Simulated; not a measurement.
# BH₄ (doublet): the correlation ladder at distance B1–H4 along a hydrogen transfer = 1.194 Å, cc-pVDZ, part 2 of 2

Gaussian basis; cc-pVDZ, core rule «outside noble gas», up to 1 orbitals frozen. Earlier steps stand in the parts before.

**9. CCSDTQ on ROHF**

The input, in.yaml:

```yaml
crystal:
  periodic: [false, false, false]
  atoms:
    - {symbol: B, position_ang: [-0.167257, 0.000000, 0.000000]}
    - {symbol: H, position_ang: [-0.763990, 1.033571, 0.000000]}
    - {symbol: H, position_ang: [-0.763990, -1.033571, 0.000000]}
    - {symbol: H, position_ang: [1.026208, 0.000000, 0.000000]}
    - {symbol: H, position_ang: [2.295743, 0.000000, 0.000000]}
basis:
  gaussian: {orbitals: cc-pVDZ}
magnetization: {spin_polarized: false, initial_magnetization: 1}
correlation: {method: ccsdtq, electrons: outside_noble_gas}
```

On the command line:

```
$ dft run in.yaml --threads 2 --pin off --events-out ev --progress --plain --max-ram 16896MiB --backend cuda --devices 0, --max-vram 18GiB
```

What it wrote (excerpt; [...] marks lines left out):

```text
Functional definition: HF
  name "HF"
  cite "Fock, Z. Phys. 61, 126 (1930) doi:10.1007/BF01340294"
  parent pbe
[...]
603 factors; integrals over basis functions are off by at most 2.0e-7 eV
[...]
mean field -731.07371468 eV, -26.8664634751 hartree, gradient 2.4e-6 eV, S^2 0.750000; 0 other end points of the search recorded, 0 dependent functions left out
[...]
1 core orbitals not correlated: weight in the atoms' cores, before any rotation towards them, 1.000 or more for the frozen orbitals, at most 0.000 for the correlated occupied ones
reference -731.07371468 eV, -26.8664634751 hartree; 4, 3 occupied and 29, 30 virtual orbitals, 603 factors
second order -2.65334267 eV of doubles, -0.03255252 eV of singles
cycle   1  -3.20591402 eV  change   -5.2e-1 eV  update   5.0e-2
[...]
cycle  15  -3.45496848 eV  change    2.4e-7 eV  update   2.7e-7
Total energy: -734.52868316 eV, -26.9934312248 hartree
```

Run time: 8 s. Hardware: 1 × H100 (card shared with other runs) with 2 threads of AMD EPYC 7R13, shared host; peak host memory 0.84 GiB.

From the report: correlation -3.4550 eV; T1 0.018; largest double amplitude 0.04.

**10. CCSDTQ on UHF**

Edit in.yaml of step 9 so:

```diff
@@ -10,3 +10,3 @@
   gaussian: {orbitals: cc-pVDZ}
-magnetization: {spin_polarized: false, initial_magnetization: 1}
+magnetization: {spin_polarized: true, initial_magnetization: 1}
 correlation: {method: ccsdtq, electrons: outside_noble_gas}
```

Launched as before.

What it wrote (excerpt; [...] marks lines left out):

```text
Functional definition: HF
  name "HF"
  cite "Fock, Z. Phys. 61, 126 (1930) doi:10.1007/BF01340294"
  parent pbe
[...]
603 factors; integrals over basis functions are off by at most 2.0e-7 eV
[...]
mean field -731.13253298 eV, -26.8686250077 hartree, gradient 7.2e-7 eV, S^2 0.756708; 1 other end points of the search recorded, 0 dependent functions left out
1 core orbitals not correlated: weight in the atoms' cores, before any rotation towards them, 1.000 or more for the frozen orbitals, at most 0.000 for the correlated occupied ones
reference -731.13253298 eV, -26.8686250077 hartree; 4, 3 occupied and 29, 30 virtual orbitals, 603 factors
second order -2.63443121 eV of doubles, -0.00000000 eV of singles
cycle   1  -3.15068958 eV  change   -5.2e-1 eV  update   4.9e-2
[...]
cycle  15  -3.39616689 eV  change    2.5e-7 eV  update   2.3e-7
Total energy: -734.52869988 eV, -26.9934318390 hartree
```

Run time: 8 s. Hardware: 1 × H100 (card shared with other runs) with 2 threads of AMD EPYC 7R13, shared host; peak host memory 0.84 GiB.

From the report: ⟨S²⟩ of the determinant 0.757 (pure doublet: 0.75); correlation -3.3962 eV; T1 0.009; largest double amplitude 0.04.

**11. CASSCF and MRCISD+Q, 3 electrons in 3 orbitals**

Edit in.yaml of step 10 so:

```diff
@@ -10,3 +10,3 @@
   gaussian: {orbitals: cc-pVDZ}
-magnetization: {spin_polarized: true, initial_magnetization: 1}
-correlation: {method: ccsdtq, electrons: outside_noble_gas}
+magnetization: {spin_polarized: false, initial_magnetization: 1}
+correlation: {method: fic_mrcisd_q, electrons: outside_noble_gas, active_space: {window: {electrons: 3, orbitals: 3}}}
```

On the command line:

```
$ dft run in.yaml --threads 1 --pin off --events-out ev --progress --plain --max-ram 2816MiB --backend cpu
```

What it wrote (excerpt; [...] marks lines left out):

```text
Functional definition: HF
  name "HF"
  cite "Fock, Z. Phys. 61, 126 (1930) doi:10.1007/BF01340294"
  parent pbe
[...]
305 factors; integrals over basis functions are off by at most 1.2e-3 eV
[...]
mean field -731.07371178 eV, -26.8664633683 hartree, gradient 2.4e-6 eV, S^2 0.750000; 0 other end points of the search recorded, 0 dependent functions left out
reference -731.07371178 eV, -26.8664633683 hartree; 5, 4 occupied and 29, 30 virtual orbitals, 305 factors
state -731.46151197 eV, -26.8807147625 hartree
contracted CI cycle   1: correlation 0.00000000 eV, 0.0000000000 hartree, residual 1.37e1 eV
contracted CI cycle   2: correlation -2.83365431 eV, -0.1041348751 hartree, residual 2.26e0 eV
contracted CI cycle   3: correlation -2.91111850 eV, -0.1069816318 hartree, residual 5.31e-1 eV
contracted CI cycle   4: correlation -2.91566925 eV, -0.1071488685 hartree, residual 1.35e-1 eV
[...]
contracted CI cycle   3: correlation -2.93864396 eV, -0.1079931735 hartree, residual 6.37e-1 eV
contracted CI cycle   4: correlation -2.94603222 eV, -0.1082646871 hartree, residual 1.86e-1 eV
contracted CI cycle   5: correlation -2.94674390 eV, -0.1082908410 hartree, residual 6.64e-2 eV
contracted CI cycle   6: correlation -2.94683959 eV, -0.1082943573 hartree, residual 2.52e-2 eV
contracted CI cycle   7: correlation -2.94685167 eV, -0.1082948013 hartree, residual 7.96e-3 eV
contracted CI cycle   8: correlation -2.94685284 eV, -0.1082948444 hartree, residual 2.34e-3 eV
contracted CI cycle   9: correlation -2.94685294 eV, -0.1082948481 hartree, residual 7.15e-4 eV
state -731.43137263 eV, -26.8796071622 hartree; corrected -734.54339070 eV, -26.9939717168 hartree
state -731.43137263 eV, -26.8796071622 hartree; corrected -734.54339070 eV, -26.9939717168 hartree
WARN: the results are in doubt because another end's mean lies 0.030 eV lower, and its corrected mean 0.010 eV higher
Total energy: -734.54339070 eV, -26.9939717168 hartree
In doubt: another end's mean lies 0.030 eV lower, and its corrected mean 0.010 eV higher
```

It took 0.95 s on 1 thread of AMD EPYC 7R13, shared host.

From the report: 9 determinants; active occupations 1.98, 1.00, 0.02. The program marks this result as in doubt; its last lines say why.

**12. CASSCF and NEVPT2, 3 electrons in 3 orbitals**

Edit in.yaml of step 11 so:

```diff
@@ -11,2 +11,2 @@
 magnetization: {spin_polarized: false, initial_magnetization: 1}
-correlation: {method: fic_mrcisd_q, electrons: outside_noble_gas, active_space: {window: {electrons: 3, orbitals: 3}}}
+correlation: {method: sc_nevpt2, electrons: outside_noble_gas, active_space: {window: {electrons: 3, orbitals: 3}}}
```

Launched as before.

What it wrote (excerpt; [...] marks lines left out):

```text
Functional definition: HF
  name "HF"
  cite "Fock, Z. Phys. 61, 126 (1930) doi:10.1007/BF01340294"
  parent pbe
[...]
305 factors; integrals over basis functions are off by at most 1.2e-3 eV
[...]
mean field -731.07371178 eV, -26.8664633683 hartree, gradient 2.4e-6 eV, S^2 0.750000; 0 other end points of the search recorded, 0 dependent functions left out
reference -731.07371178 eV, -26.8664633683 hartree; 5, 4 occupied and 29, 30 virtual orbitals, 305 factors
state -731.46151197 eV, -26.8807147625 hartree
state -731.46151197 eV, -26.8807147625 hartree; corrected -733.76483211 eV, -26.9653602165 hartree
state -731.43137263 eV, -26.8796071622 hartree
state -731.43137263 eV, -26.8796071622 hartree; corrected -733.74023290 eV, -26.9644562122 hartree
state -731.46151197 eV, -26.8807147625 hartree; corrected -733.76483211 eV, -26.9653602165 hartree
[...]
Total energy: -733.76483211 eV, -26.9653602165 hartree
```

Wall time 0.39 s (1 thread of AMD EPYC 7R13, shared host).

From the report: 9 determinants; active occupations 1.98, 1.00, 0.02.

**13. Full CI**

Edit in.yaml of step 12 so:

```diff
@@ -11,2 +11,2 @@
 magnetization: {spin_polarized: false, initial_magnetization: 1}
-correlation: {method: sc_nevpt2, electrons: outside_noble_gas, active_space: {window: {electrons: 3, orbitals: 3}}}
+correlation: {method: fci, electrons: outside_noble_gas}
```

On the command line:

```
$ dft run in.yaml --threads 2 --pin off --events-out ev --progress --plain --max-ram 16896MiB --backend cuda --devices 0, --max-vram 18GiB
```

What it wrote:

```text
Functional definition: HF
  name "HF"
  cite "Fock, Z. Phys. 61, 126 (1930) doi:10.1007/BF01340294"
  parent pbe
  exchange = exact_x
  correlation = 0
603 factors; integrals over basis functions are off by at most 2.0e-7 eV
mean field evaluation 1: about -729.9983 eV, gradient 1.0e1 eV
mean field evaluation 2: about -729.9982 eV, gradient 1.0e1 eV
mean field evaluation 4: about -731.0561 eV, gradient 9.5e-1 eV
mean field evaluation 8: about -731.0737 eV, gradient 3.6e-5 eV
mean field -731.07371468 eV, -26.8664634751 hartree, gradient 2.4e-6 eV, S^2 0.750000; 0 other end points of the search recorded, 0 dependent functions left out
mean field evaluation 16: about -731.1050 eV, gradient 1.0e0 eV
1 core orbitals not correlated: weight in the atoms' cores, before any rotation towards them, 1.000 or more for the frozen orbitals, at most 0.000 for the correlated occupied ones
reference -731.07371468 eV, -26.8664634751 hartree; 4, 3 occupied and 29, 30 virtual orbitals, 603 factors
state -734.52871496 eV, -26.9934323935 hartree
Total energy: -734.52871496 eV, -26.9934323935 hartree
```

It took 6.5 s on 1 × H100 (card shared with other runs) with 2 threads of AMD EPYC 7R13, shared host; peak host memory 0.89 GiB.

From the report: 55,991,320 determinants, symmetry A1.

**14. How many determinants matter**

Natural occupations of the FCI state about the gap (report; correlated orbitals 1 to 10): 1.963, 1.957, 1.956, 0.997, 0.019, 0.019, 0.018, 0.016, 0.009, 0.009. The count of effectively unpaired electrons, Σ n²(2 − n)², is 1.03; a single determinant of this spin has 1.

**15. Misses and costs**

The yardstick is full CI for this spin, exact in this basis with these frozen cores. Rows without a time come out of other runs: HF, MP2 and CCSD of CCSD(T), CCSDT of CCSDT(Q), CASSCF and MRCISD of the multireference runs.

```csv
method,energy from the lowest RHF (meV),from FCI (meV),time
RHF,0.0,+3455.0,
UHF,-58.8,+3396.2,
RMP2,-2685.9,+769.1,
UMP2,-2693.2,+761.8,
CISD,-3278.5,+176.5,0.64 s
RCCSD,-3392.4,+62.6,
UCCSD,-3393.2,+61.8,
RCCSD(T),-3441.8,+13.2,0.49 s
UCCSD(T),-3441.9,+13.1,0.46 s
BCCD(T),-3441.8,+13.2,0.67 s
RCCSDT,-3453.5,+1.5,
UCCSDT,-3453.6,+1.4,
RCCSDT(Q),-3454.7,+0.3,4.2 s
UCCSDT(Q),-3454.8,+0.2,4 s
RCCSDTQ,-3455.0,0.0,8 s (GPU)
UCCSDTQ,-3455.0,0.0,8 s (GPU)
CASSCF pair,-387.8,+3067.2,
NEVPT2 pair,-2691.1,+763.9,0.39 s
FCI,-3455.0,0,6.5 s (GPU)
```

Some runs used a GPU and others CPU threads alone; cost is compared among the CPU runs only.

Among the levels timed on like hardware, those that no quicker one beats, quickest first: NEVPT2 pair (0.39 s, +763.9 meV); UCCSD(T) (0.46 s, +13.1 meV); UCCSDT(Q) (4 s, +0.2 meV). 

Not comparable, so not listed: CASSCF and MRCISD+Q, 3 electrons in 3 orbitals (they don't share determinant, frozen orbitals or solution with the rows shown, or repeat one).

**16. Summary of results**

The summary covers parts 1 to 2.

| quantity | value |
| --- | --- |
| FCI below the RHF energy | -3.4550 eV |
| RMP2 from FCI | +769.1 meV |
| UMP2 from FCI | +761.8 meV |
| RCCSD from FCI | +62.6 meV |
| RCCSD(T) from FCI | +13.2 meV |
| UCCSD(T) from FCI | +13.1 meV |
| RCCSDT(Q) from FCI | +0.3 meV |
| UCCSDT(Q) from FCI | +0.2 meV |
| NEVPT2 pair from FCI | +763.9 meV |
| levels within 1 kcal/mol (43 meV) | RCCSD(T), UCCSD(T), BCCD(T), RCCSDT, UCCSDT, RCCSDT(Q), UCCSDT(Q), RCCSDTQ, UCCSDTQ |
| T1 diagnostic | 0.017 |
| effectively unpaired electrons | 1.03 |

What this shows: RCCSD(T) lands +13.2 meV from the yardstick (0.4 % of the correlation energy). One determinant dominates. These misses are within one basis, not against nature; the frozen cores of restricted and unrestricted runs differ, which can shift their rows.
